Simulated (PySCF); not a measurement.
Molecule: SMILES CCO, C$_{2}$H$_{6}$O.

Atom-mapped SMILES (the numbers label the heavy atoms): `[CH3:1][CH2:2][OH:3]`. Each H is labelled by its parent atom.

Spin–spin couplings on one PBE0-D3(BJ)/def2-SVP geometry, PySCF 2.14, gas phase, non-relativistic, equivalent pairs averaged; isotopes $^{13}$C, $^{1}$H, $^{17}$O; functional B3LYP.

Reference values (Hz): $^{1}J$(C1,H(C1)) = 125.1 (measured; gas, zero-density limit; Jackowski, Chemistry 2025, 7, 16); $^{1}J$(C1,C2) = 37.7 (measured; gas, zero-density limit; Jackowski, Chemistry 2025, 7, 16); $^{1}J$(C2,H(C2)) = 140.1 (measured; gas, zero-density limit; Jackowski, Chemistry 2025, 7, 16); $^{1}J$(O3,H(O3)) = -78.2 (measured; gas, zero-density limit; Jackowski, Chemistry 2025, 7, 16).

Question: How do the couplings (Hz) change with the basis set? Times are CPU seconds on shared hosts with different chips, so compare them loosely. Far from the basis limit: 6-31G*, pcJ-0, 6-31G-J, def2-TZVP, cc-pVTZ.

Answer: 
| basis set | functions | $^{1}J$(C1,H(C1)) | $^{1}J$(C1,C2) | $^{1}J$(C2,H(C2)) | $^{1}J$(O3,H(O3)) | mean abs. error | core-s |
| --- | --- | --- | --- | --- | --- | --- | --- |
| 6-31G* | 54 | 140.3 | 50.1 | 152.2 | -66.5 | 12.8 | 2.8 |
| pcJ-0 | 57 | 111.9 | 27.3 | 121.3 | -31.6 | 22.3 | 2.9 |
| 6-31G-J | 60 | 135.4 | 37.3 | 149.6 | -54.3 | 11.0 | 3.2 |
| def2-TZVP | 129 | 124.0 | 37.1 | 136.8 | -63.3 | 5.0 | 7.4 |
| pcJ-1 | 141 | 131.5 | 39.0 | 144.3 | -70.5 | 4.9 | 9.1 |
| cc-pVTZ | 174 | 116.9 | 28.0 | 128.2 | -51.9 | 14.1 | 10 |
| aug-cc-pVTZ-J | 258 | 132.5 | 36.8 | 146.3 | -74.5 | 4.6 | 19 |
| pcJ-2 | 297 | 131.1 | 36.5 | 144.6 | -73.8 | 4.0 | 25 |

Errors compare magnitudes, without vibrational corrections, and the largest couplings weigh most in the mean. Closest: pcJ-2; furthest: pcJ-0.

The Fermi-contact term samples the wavefunction at the nucleus, which is why sets with added tight s functions (names with J) are made for couplings. Agreement of an ordinary basis with the reference is then largely a cancellation of errors.

Hardware used for the timed runs behind this: one thread of Intel Xeon Platinum 8488C (where recorded). Some machines were shared with other jobs.
